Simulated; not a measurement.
Ge (diamond, Fd-3m) is relaxed with DFT-PBE+D3(BJ) with PAW potentials. What lattice parameters of the conventional cell result?

a = 5.700 Å.

Is it a metal or does it have a gap at this level?

No gap at this level.

Measured, for comparison: gap (eV) 0.79 [static lattice; as given in Anna Miglio, Véronique Brousseau-Couture, Emile Godbout et al., npj Computational Materials (2020), arXiv:2011.12765] against 0.00 (no spin–orbit coupling); a (Å) 5.644 [static lattice; 0 K; as given in Daniel Mejia-Rodriguez, S. B. Trickey, Physical review. B. (2018), arXiv:1807.09216] against 5.700. The calculation is for a static lattice.

The PBE+D3(BJ) relaxation kept the symmetry of its start. Spin–orbit coupling is left out wherever it is not named.

Potentials: the later of the program's two PAW sets.
